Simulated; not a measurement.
System: fcc Pb. Method: LDA (PAW).

Run with plane-wave cutoff 520 eV, 22×22×22 k mesh, Fermi–Dirac smearing of a width set by the program, scalar-relativistic PAW data made under PBE.

Computed at the level's own relaxed cell.

Q: What does this level give for the polycrystal shear modulus (Hill average), elastic constant C44, Young modulus, elastic constant C12 and elastic constant C11?

A: 
- polycrystal shear modulus (Hill average): 12.7 GPa
- elastic constant C44: 21.1 GPa
- Young modulus: 35.1 GPa
- elastic constant C12: 48.3 GPa
- elastic constant C11: 59.9 GPa

Measured, for comparison: elastic constant C44 15 GPa, elastic constant C12 42 GPa, elastic constant C11 50 GPa (temperature not stated, not corrected to a static lattice; as tabulated in Brink et al. (2023), arXiv:2211.14170). Computed (rounded) less measured: elastic constant C44 +41 %, elastic constant C12 +15 %, elastic constant C11 +20 %.

Elastic constants are with the ions relaxed.

Spin–orbit coupling is not included; it can shift volumes and moduli of such heavy elements.

The computed numbers hold no vibrational or temperature effects.
